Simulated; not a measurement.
We consider chalcopyrite CuGaS₂, described by r²SCAN (PAW).

Numerical settings: plane-wave cutoff 560 eV, 10×10×10 k mesh, Fermi–Dirac smearing 0.01 eV, no spin polarisation, scalar-relativistic PAW data made under PBE.

Response to compression and expansion (c/a stays at 1.978):

Shape and atoms are relaxed at each volume.

```tsv
V (Å³/atom)	P (GPa)	direct gap at Γ (eV)
17.844	3.85	1.479
18.216	1.81	1.363
18.588	0.00	1.251
18.960	-1.62	1.145
19.331	-3.07	1.044
```

A straight line through the gaps at Γ against ln V gives a volume deformation potential dE_g(Γ)/d ln V of -5.4 eV: the gap at Γ widens under compression.

Measured, for comparison: band gap 2.5 eV (temperature not stated, no zero-point or thermal correction, direct or pseudo-direct at Γ; as tabulated in Ghosh et al. (2024), arXiv:2401.16805).

Note: the bulk modulus comes from volumes at which shape and atoms were relaxed.

Spin–orbit coupling is not included.
